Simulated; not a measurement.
In plane-wave PAW PBE+D3(BJ), Li in the bcc (W type) structure (Im-3m) relaxes to a = 3.322 Å.

Electronic character: metallic (no gap).

An equation-of-state fit gives a bulk modulus of 156 kbar.

Measured, for comparison: a (Å) 3.449 [static lattice; 0 K; as given in Gábor I. Csonka, John P. Perdew, Adrienn Ruzsinszky et al., Physical Review B (2009), arXiv:0903.4037] against 3.322; B₀ (GPa) 13.8 [static lattice; 0 K; as given in H. Levämäki, M. P. J. Punkkinen, K. Kokko et al., Physical Review B (2014), arXiv:1402.3671] against 15.6. The calculation is for a static lattice.

The cell was relaxed with PBE+D3(BJ) under the symmetry of its start. The pairwise dispersion correction was not fitted to metals.

Potentials: the later of the program's two PAW sets.
